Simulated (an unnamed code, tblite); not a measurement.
# The cluster Cr₂O₂: spin-state energies by level

Aim: set other spin states of the cluster Cr₂O₂ against its singlet, on many levels of theory.

The runs use the unnamed code, Gaussian basis; as each input shows.

Plan: triplet, relaxed (GFN1-xTB, GFN2-xTB, PBE0-D4/def2-TZVP, PBE-D4/def2-TZVP, r2SCAN-D4/def2-TZVP, r2SCANh-D4/def2-TZVP, CAM-B3LYP-D4/def2-TZVP, revPBE-D4/def2-TZVP, BHLYP-D4/def2-TZVP, LDA/def2-TZVP, HF/STO-3G, MP2/def2-TZVP, RPA/def2-TZVP); quintet, relaxed (GFN1-xTB, GFN2-xTB, PBE0-D4/def2-TZVP, PBE-D4/def2-TZVP, r2SCAN-D4/def2-TZVP, r2SCANh-D4/def2-TZVP, CAM-B3LYP-D4/def2-TZVP, revPBE-D4/def2-TZVP, BHLYP-D4/def2-TZVP, LDA/def2-TZVP, HF/STO-3G, MP2/def2-TZVP, RPA/def2-TZVP); broken-symmetry singlet, at the geometry of the singlet (PBE0-D4/def2-TZVP, PBE-D4/def2-TZVP, r2SCAN-D4/def2-TZVP); the singlet's energies come from earlier runs.

1 further run of the same task is left out (set aside as unsound or not needed). Runs told in other sessions of the task aren't counted.

### Step 1. The structure

The singlet was relaxed beforehand with PBE0-D4/def2-SVP. At that level it is the lowest of the isomers that a small search found.

4 atoms, charge 0, spin multiplicity 1.

Atoms are counted from 1 here; the program's logs count them from 0.

Bond lengths: Cr1–O3 1.895 Å, Cr1–O4 1.569 Å, Cr2–O3 1.694 Å. Angles: O3–Cr1–O4 139.7°, Cr1–O3–Cr2 59.0°.

No spin-orbit coupling is included.

### Step 2. Relaxing the triplet

The input, in.yaml:

```yaml
crystal:
  periodic: [false, false, false]
  atoms:
    - {symbol: Cr, position_ang: [0.264771, -0.105702, -0.552416]}
    - {symbol: Cr, position_ang: [-0.348671, 0.976545, 0.714954]}
    - {symbol: O, position_ang: [-1.530576, -0.040143, 0.051877]}
    - {symbol: O, position_ang: [1.614486, -0.830700, -0.214415]}
basis:
  gaussian: {orbitals: def2-SVP}
magnetization: {spin_polarized: true, initial_magnetization: 2}
hamiltonian: {xc: pbe0, dispersion: d4}
scf: {omitted_lower_state_checks: [starts]}
output: {orbitals: {seedname: orbitals}}
relax: {f_tol: 0.02, max_steps: 100}
```

Command:

```console
> dft run in.yaml --threads 4 --pin off --events-out ev --progress --plain --max-ram 3916MiB
```

Output (excerpt; [...] marks lines left out):

```text
Functional definition: PBE0
  name "PBE0"
  cite "Adamo & Barone, J. Chem. Phys. 110, 6158 (1999) doi:10.1063/1.478522"
  cite "Perdew, Burke & Ernzerhof, Phys. Rev. Lett. 77, 3865 (1996) doi:10.1103/PhysRevLett.77.3865"
  parent pbe
[...]
1113 factors; integrals over basis functions are off by at most 1.8e-4 eV
[...]
mean field -60907.22173030 eV, -2238.2991141909 hartree, gradient 9.7e-6 eV, S^2 3.670555; 0 other end points of the search recorded, 0 dependent functions left out
[...]
reference -60907.22178441 eV, -2238.2991161794 hartree; 33, 31 occupied and 57, 59 virtual orbitals, 1113 factors
[...]
mean field -60910.78957966 eV, -2238.4302302366 hartree, gradient 2.3e-5 eV, S^2 5.095052; 0 other end points of the search recorded, 0 dependent functions left out
[...]
reference -60910.78963086 eV, -2238.4302321182 hartree; 33, 31 occupied and 57, 59 virtual orbitals, 1106 factors
Total energy: -60910.90953121 eV, -2238.4346383748 hartree
Atom 0 at     0.254475    -0.753567    -0.722493 Å, force     0.009320     0.009469     0.011923 eV/Å
Atom 1 at    -1.134368     1.532856     1.319385 Å, force     0.005244    -0.013376    -0.012729 eV/Å
Atom 2 at    -0.923603     0.254323     0.039064 Å, force     0.004163     0.001172     0.002444 eV/Å
Atom 3 at     1.803505    -1.033612    -0.635956 Å, force    -0.018727     0.002735    -0.001638 eV/Å
Dipole moment:    -0.672679     0.641321     0.503810 e Å
Checks for a lower state left out: starts
```

It took 40 s on 4 threads of Arm Neoverse V2, shared host.

The steps of the relaxation:

```tsv
step	energy from step 1 (eV)	largest force component (eV/Å)
1	0.0000	7.4032
2	-1.3804	4.7753
3	-2.8183	1.6084
4	-3.2664	1.0533
5	-3.4144	0.7538
6	-3.4717	0.6034
7	-3.5153	0.3595
8	-3.5407	0.4703
9	-3.5661	0.1002
10	-3.5652	0.4330
11	-3.5741	0.0882
12	-3.5789	0.0068
13	-3.5791	0.0187
```

The force was under the threshold of 0.02 eV/Å already at step 12, but the program went on to step 13.

Distances of close pairs at the start and the end, largest changes first:

```tsv
bond	before (Å)	after (Å)	change (Å)
Cr1–Cr2	1.776	3.365	+1.590
Cr1–O3	1.895	1.727	-0.168
Cr2–O3	1.694	1.822	+0.127
Cr1–O4	1.569	1.577	+0.008
```

### Step 3. Triplet, first pass, PBE0-D4/def2-SVP

start.molden holds the orbitals of an earlier run on this state, given as this run's starting guess.

The input, in.yaml:

```yaml
crystal:
  periodic: [false, false, false]
  atoms:
    - {symbol: Cr, position_ang: [0.254475, -0.753567, -0.722493]}
    - {symbol: Cr, position_ang: [-1.134368, 1.532856, 1.319385]}
    - {symbol: O, position_ang: [-0.923603, 0.254323, 0.039064]}
    - {symbol: O, position_ang: [1.803505, -1.033612, -0.635956]}
basis:
  gaussian: {orbitals: def2-SVP, initial_orbitals: start.molden}
magnetization: {spin_polarized: true, initial_magnetization: 2}
hamiltonian: {xc: pbe0, dispersion: d4}
output: {orbitals: {seedname: orbitals}}
```

Same command.

Output (excerpt; [...] marks lines left out):

```text
Functional definition: PBE0
  name "PBE0"
  cite "Adamo & Barone, J. Chem. Phys. 110, 6158 (1999) doi:10.1063/1.478522"
  cite "Perdew, Burke & Ernzerhof, Phys. Rev. Lett. 77, 3865 (1996) doi:10.1103/PhysRevLett.77.3865"
  parent pbe
[...]
967 factors; integrals over basis functions are off by at most 1.2e-3 eV
[...]
mean field -60910.78952890 eV, -2238.4302283709 hartree, gradient 2.6e-5 eV, S^2 5.095052; 9 other end points of the search recorded, 0 dependent functions left out
reference -60910.78958004 eV, -2238.4302302505 hartree; 33, 31 occupied and 57, 59 virtual orbitals, 967 factors
Total energy: -60910.90948038 eV, -2238.4346365067 hartree
```

Wall time 18 s (4 threads of Arm Neoverse V2, shared host).

From the report: HOMO -5.45 eV, LUMO -2.06 eV (over both spins); ⟨S²⟩ 5.095 (pure: 2.00). Doubts: spin contamination.

### Step 4. Triplet, GFN1-xTB

Tight binding, by tblite at 300 K electronic temperature and without a spin-polarisation term:

```python
tblite.interface.Calculator('GFN1-xTB', numbers, positions, charge=0, uhf=2).singlepoint()
```

Energy -352.6191 eV.

### Step 5. Triplet, GFN2-xTB

Tight binding, by tblite at 300 K electronic temperature and without a spin-polarisation term:

```python
tblite.interface.Calculator('GFN2-xTB', numbers, positions, charge=0, uhf=2).singlepoint()
```

Energy -326.4675 eV.

### Step 6. Triplet, PBE0-D4/def2-TZVP

Edit in.yaml of step 3 so:

```diff
@@ -8,5 +8,6 @@
 basis:
-  gaussian: {orbitals: def2-SVP, initial_orbitals: start.molden}
+  gaussian: {orbitals: def2-TZVP, initial_orbitals: start.molden}
 magnetization: {spin_polarized: true, initial_magnetization: 2}
 hamiltonian: {xc: pbe0, dispersion: d4}
+scf: {omitted_lower_state_checks: [starts]}
 output: {orbitals: {seedname: orbitals}}
```

Launched as before.

Output (excerpt; [...] marks lines left out):

```text
Functional definition: PBE0
  name "PBE0"
  cite "Adamo & Barone, J. Chem. Phys. 110, 6158 (1999) doi:10.1063/1.478522"
  cite "Perdew, Burke & Ernzerhof, Phys. Rev. Lett. 77, 3865 (1996) doi:10.1103/PhysRevLett.77.3865"
  parent pbe
[...]
1280 factors; their error is unknown
[...]
mean field -60923.75403410 eV, -2238.9066651494 hartree, gradient 3.0e-5 eV, S^2 5.081221; 0 other end points of the search recorded, 0 dependent functions left out
reference -60923.75407690 eV, -2238.9066667224 hartree; 33, 31 occupied and 119, 121 virtual orbitals, 1280 factors
Total energy: -60923.87397724 eV, -2238.9110729786 hartree
Checks for a lower state left out: starts
```

Run time: 3.6 s. Hardware: 4 threads of Arm Neoverse V2, shared host.

From the report: HOMO -5.70 eV, LUMO -2.31 eV (over both spins); ⟨S²⟩ 5.081 (pure: 2.00). Doubts: spin contamination.

### Step 7. Triplet, PBE-D4/def2-TZVP

Edit in.yaml of step 6 so:

```diff
@@ -10,3 +10,3 @@
 magnetization: {spin_polarized: true, initial_magnetization: 2}
-hamiltonian: {xc: pbe0, dispersion: d4}
+hamiltonian: {xc: pbe, dispersion: d4}
 scf: {omitted_lower_state_checks: [starts]}
```

Same command.

Output (excerpt; [...] marks lines left out):

```text
Functional definition: PBE
  name "PBE"
  cite "Perdew, Burke & Ernzerhof, Phys. Rev. Lett. 77, 3865 (1996) doi:10.1103/PhysRevLett.77.3865"
  parent pbe
[...]
1160 factors; their error is unknown
[...]
mean field -60924.00101938 eV, -2238.9157416910 hartree, gradient 2.6e-5 eV, S^2 4.983280; 0 other end points of the search recorded, 0 dependent functions left out
reference -60924.00107412 eV, -2238.9157437028 hartree; 33, 31 occupied and 119, 121 virtual orbitals, 1160 factors
Total energy: -60924.14156488 eV, -2238.9209066430 hartree
Checks for a lower state left out: starts
```

Run time: 2.3 s. Hardware: 4 threads of Arm Neoverse V2, shared host.

HOMO -4.35 eV, LUMO -3.42 eV (over both spins); ⟨S²⟩ 4.983 (pure: 2.00). Doubts: spin contamination.

### Step 8. Triplet, r2SCAN-D4/def2-TZVP

Edit in.yaml of step 7 so:

```diff
@@ -10,3 +10,3 @@
 magnetization: {spin_polarized: true, initial_magnetization: 2}
-hamiltonian: {xc: pbe, dispersion: d4}
+hamiltonian: {xc: r2scan, dispersion: d4}
 scf: {omitted_lower_state_checks: [starts]}
```

Same command.

Output (excerpt; [...] marks lines left out):

```text
Functional definition: r2SCAN
  name "r2SCAN"
  cite "Furness, Kaplan, Ning, Perdew & Sun, J. Phys. Chem. Lett. 11, 8208 (2020) doi:10.1021/acs.jpclett.0c02405"
  cite "Furness, Kaplan, Ning, Perdew & Sun, J. Phys. Chem. Lett. 11, 9248 (2020) doi:10.1021/acs.jpclett.0c03077"
  parent r2scan
[...]
1160 factors; their error is unknown
[...]
mean field -60937.24793853 eV, -2239.4025569908 hartree, gradient 3.7e-5 eV, S^2 5.067812; 0 other end points of the search recorded, 0 dependent functions left out
reference -60937.24797178 eV, -2239.4025582128 hartree; 33, 31 occupied and 119, 121 virtual orbitals, 1160 factors
Total energy: -60937.27789678 eV, -2239.4036579362 hartree
Checks for a lower state left out: starts
```

Run time: 5.5 s. Hardware: 4 threads of Arm Neoverse V2, shared host.

From the report: HOMO -4.78 eV, LUMO -3.25 eV (over both spins); ⟨S²⟩ 5.068 (pure: 2.00). Doubts: spin contamination.

### Step 9. Triplet, r2SCANh-D4/def2-TZVP

Edit in.yaml of step 8 so:

```diff
@@ -10,3 +10,3 @@
 magnetization: {spin_polarized: true, initial_magnetization: 2}
-hamiltonian: {xc: r2scan, dispersion: d4}
+hamiltonian: {xc: {name: r2SCANh}, dispersion: d4}
 scf: {omitted_lower_state_checks: [starts]}
```

The command is unchanged.

Output (excerpt; [...] marks lines left out):

```text
Functional definition: r2SCANh
  name "r2SCANh"
  cite "Bursch, Neugebauer, Ehlert & Grimme, J. Chem. Phys. 156, 134105 (2022) doi:10.1063/5.0086040"
  cite "Furness, Kaplan, Ning, Perdew & Sun, J. Phys. Chem. Lett. 11, 8208 (2020) doi:10.1021/acs.jpclett.0c02405"
  cite "Furness, Kaplan, Ning, Perdew & Sun, J. Phys. Chem. Lett. 11, 9248 (2020) doi:10.1021/acs.jpclett.0c03077"
  parent r2scan
[...]
1184 factors; their error is unknown
[...]
mean field -60935.92924771 eV, -2239.3540959971 hartree, gradient 1.5e-5 eV, S^2 5.094820; 0 other end points of the search recorded, 0 dependent functions left out
reference -60935.92927755 eV, -2239.3540970935 hartree; 33, 31 occupied and 119, 121 virtual orbitals, 1184 factors
Total energy: -60935.96272356 eV, -2239.3553262118 hartree
Checks for a lower state left out: starts
```

Run time: 6.5 s. Hardware: 4 threads of Arm Neoverse V2, shared host; peak memory 0.58 GiB.

From the report: HOMO -5.28 eV, LUMO -2.81 eV (over both spins); ⟨S²⟩ 5.095 (pure: 2.00). Doubts: spin contamination.

### Step 10. Triplet, CAM-B3LYP-D4/def2-TZVP

Edit in.yaml of step 9 so:

```diff
@@ -10,3 +10,3 @@
 magnetization: {spin_polarized: true, initial_magnetization: 2}
-hamiltonian: {xc: {name: r2SCANh}, dispersion: d4}
+hamiltonian: {xc: {name: CAM-B3LYP}, dispersion: d4}
 scf: {omitted_lower_state_checks: [starts]}
```

Same command.

Output (excerpt; [...] marks lines left out):

```text
Functional definition: CAM-B3LYP
  name "CAM-B3LYP"
  cite "Yanai, Tew & Handy, Chem. Phys. Lett. 393, 51 (2004) doi:10.1016/j.cplett.2004.06.011"
  cite "Iikura, Tsuneda, Yanai & Hirao, J. Chem. Phys. 115, 3540 (2001) doi:10.1063/1.1383587"
  cite "Becke, Phys. Rev. A 38, 3098 (1988) doi:10.1103/PhysRevA.38.3098"
  cite "Lee, Yang & Parr, Phys. Rev. B 37, 785 (1988) doi:10.1103/PhysRevB.37.785"
[...]
1274 factors; their error is unknown
260 factors; integrals over basis functions are off by at most 3.2e-5 eV
[...]
mean field -60940.84374385 eV, -2239.5347003989 hartree, gradient 2.4e-5 eV, S^2 5.058438; 0 other end points of the search recorded, 0 dependent functions left out
reference -60940.84386185 eV, -2239.5347047354 hartree; 33, 31 occupied and 119, 121 virtual orbitals, 1274 factors
Total energy: -60940.96983903 eV, -2239.5393343113 hartree
Checks for a lower state left out: starts
```

It took 6 s on 4 threads of Arm Neoverse V2, shared host; peak memory 0.62 GiB.

HOMO -6.99 eV, LUMO -1.69 eV (over both spins); ⟨S²⟩ 5.058 (pure: 2.00). Doubts: spin contamination.

### Step 11. Triplet, revPBE-D4/def2-TZVP

Edit in.yaml of step 10 so:

```diff
@@ -10,3 +10,3 @@
 magnetization: {spin_polarized: true, initial_magnetization: 2}
-hamiltonian: {xc: {name: CAM-B3LYP}, dispersion: d4}
+hamiltonian: {xc: {name: revPBE}, dispersion: d4}
 scf: {omitted_lower_state_checks: [starts]}
```

Launched as before.

Output (excerpt; [...] marks lines left out):

```text
Functional definition: revPBE
  name "revPBE"
  cite "Zhang & Yang, Phys. Rev. Lett. 80, 890 (1998) doi:10.1103/PhysRevLett.80.890"
  cite "Perdew, Burke & Ernzerhof, Phys. Rev. Lett. 77, 3865 (1996) doi:10.1103/PhysRevLett.77.3865"
[...]
1160 factors; their error is unknown
[...]
mean field -60933.90796597 eV, -2239.2798152632 hartree, gradient 2.1e-5 eV, S^2 4.990389; 0 other end points of the search recorded, 0 dependent functions left out
reference -60933.90803359 eV, -2239.2798177481 hartree; 33, 31 occupied and 119, 121 virtual orbitals, 1160 factors
Total energy: -60934.25017521 eV, -2239.2923912208 hartree
Checks for a lower state left out: starts
```

It took 2.3 s on 4 threads of Arm Neoverse V2, shared host.

HOMO -4.30 eV, LUMO -3.30 eV (over both spins); ⟨S²⟩ 4.990 (pure: 2.00). Doubts: spin contamination.

### Step 12. Triplet, BHLYP-D4/def2-TZVP

Edit in.yaml of step 11 so:

```diff
@@ -10,3 +10,3 @@
 magnetization: {spin_polarized: true, initial_magnetization: 2}
-hamiltonian: {xc: {name: revPBE}, dispersion: d4}
+hamiltonian: {xc: {name: BHLYP}, dispersion: d4}
 scf: {omitted_lower_state_checks: [starts]}
```

The command is unchanged.

Output (excerpt; [...] marks lines left out):

```text
Functional definition: BHLYP
  name "BHLYP"
  cite "Becke, J. Chem. Phys. 98, 1372 (1993) doi:10.1063/1.464304"
  cite "Becke, Phys. Rev. A 38, 3098 (1988) doi:10.1103/PhysRevA.38.3098"
  cite "Lee, Yang & Parr, Phys. Rev. B 37, 785 (1988) doi:10.1103/PhysRevB.37.785"
[...]
1454 factors; their error is unknown
[...]
mean field -60934.87972133 eV, -2239.3155266138 hartree, gradient 2.8e-5 eV, S^2 5.117986; 0 other end points of the search recorded, 0 dependent functions left out
reference -60934.87988615 eV, -2239.3155326709 hartree; 33, 31 occupied and 119, 121 virtual orbitals, 1454 factors
Total energy: -60935.09876794 eV, -2239.3235764284 hartree
Checks for a lower state left out: starts
```

Run time: 10 s. Hardware: 4 threads of Arm Neoverse V2, shared host; peak memory 0.82 GiB.

HOMO -6.38 eV, LUMO -1.77 eV (over both spins); ⟨S²⟩ 5.118 (pure: 2.00). Doubts: spin contamination.

### Step 13. Triplet, LDA/def2-TZVP

Edit in.yaml of step 12 so:

```diff
@@ -10,3 +10,3 @@
 magnetization: {spin_polarized: true, initial_magnetization: 2}
-hamiltonian: {xc: {name: BHLYP}, dispersion: d4}
+hamiltonian: {xc: lda}
 scf: {omitted_lower_state_checks: [starts]}
```

Same command.

Output (excerpt; [...] marks lines left out):

```text
Functional definition: SPW92
  name "SPW92"
  cite "Dirac, Proc. Camb. Phil. Soc. 26, 376 (1930) doi:10.1017/S0305004100016108"
  cite "Slater, Phys. Rev. 81, 385 (1951) doi:10.1103/PhysRev.81.385"
  cite "Perdew & Wang, Phys. Rev. B 45, 13244 (1992) doi:10.1103/PhysRevB.45.13244"
[...]
1160 factors; their error is unknown
[...]
mean field -60789.49001085 eV, -2233.9725533025 hartree, gradient 1.7e-5 eV, S^2 4.955404; 0 other end points of the search recorded, 0 dependent functions left out
reference -60789.49005797 eV, -2233.9725550341 hartree; 33, 31 occupied and 119, 121 virtual orbitals, 1160 factors
Total energy: -60789.49005797 eV, -2233.9725550341 hartree
Checks for a lower state left out: starts
```

Wall time 1.1 s (4 threads of Arm Neoverse V2, shared host).

Report: HOMO -4.47 eV, LUMO -3.70 eV (over both spins); ⟨S²⟩ 4.955 (pure: 2.00). Doubts: spin contamination.

[end of part 1 of 3]
